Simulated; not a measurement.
## Fe: computed property card

Fe:
```yaml
crystal:
  lattice:
    - [-1.39288, 1.39288, 1.39288]
    - [1.39288, -1.39288, 1.39288]
    - [1.39288, 1.39288, -1.39288]
  atoms:
    - { symbol: Fe, position: [0.00000, 0.00000, 0.00000], spin: 2.1 }
```

Space group Im-3m (No. 229), bcc (W type); conventional cell a = 2.7858 Å, b = 2.7858 Å, c = 2.7858 Å, α = 90.00°, β = 90.00°, γ = 90.00°.

Method: PBEsol in a plane-wave PAW code. Geometry: relaxed at this level of theory. Other levels are named where they apply.

### Cell and energy

- Volume per atom = 10.81 Å³
- Density = 8.58 g/cm³

### Electronic structure

Electronic character: metallic (no gap)
Density of states at the Fermi level: 0.94 states/eV per atom (mean over ±0.08 eV)

### Magnetism

* **Magnetic order**: ferromagnetic
* **Net moment**: 2.08 μB per atom

Measured values beside these (the calculation is for a static lattice, so differences also hold thermal and zero-point effects unless the basis says static lattice):

| quantity | measured | PBEsol | basis and source |
|---|---|---|---|
| a (Å) | 2.853 | 2.786 | static lattice; 0 K; static lattice: zero-point anharmonic expansion removed; as given in Daniel Mejia-Rodriguez, S. B. Trickey, Physical review. B. (2018), arXiv:1807.09216 |

The cell was relaxed with PBEsol under the symmetry of its start. The final state is ferromagnetic, chosen from 3 collinear starts compared on coarse meshes (ties went to the first, and starts can fall back to one state), not a proven ground state. Textbook magnetic order: ferromagnetic.

Potentials: the later of the program's two PAW sets.
